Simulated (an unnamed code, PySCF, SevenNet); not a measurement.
# Equilibrium lattice constant a of rock-salt LiF: levels of theory against measurement

Reference value: 3.972 Å (measured, static lattice: zero-point anharmonic expansion removed, our sources range from 3.964 to 3.974; as tabulated in Mejia-Rodriguez and Trickey (2018), arXiv:1807.09216).

```
level (code)       value (Å)  error (%)
--------------  ------------  ---------
SevenNet-l3i5          4.085      +2.84
PBE (unnamed code)           4.068      +2.42
rVV10 (unnamed code)         4.031      +1.49
PBE0 (unnamed code)          4.009      +0.93
MP2 (PySCF)     4.033 ± 0.02      +1.54
```

Closest of the ranked levels: PBE0 (+0.93 %). Farthest off among them: SevenNet-l3i5 (+2.84 %). Within 2 %: rVV10, PBE0, MP2. All 5 levels lie above the reference.

A ± on a computed value is a rough bar: the spread of its extrapolation, a floor set from checks against published values, or a statistical error. The MP2 run leaves the Li 1s shell, the outermost of Li⁺, out of the correlation, and its bar doesn't cover the error of that, so its deviation isn't that of MP2 alone. Cutoffs and k meshes differ between the levels. The unnamed code's density-functional and Hartree–Fock values are scalar-relativistic unless marked +SOC, with PAW data made under PBE.

Machine-learned potentials (SevenNet-l3i5) are trained on DFT data: a solid inside that data is no test of them.

Differences are worked out from the printed values.

The unnamed code is a quantum-chemistry and plane-wave program.
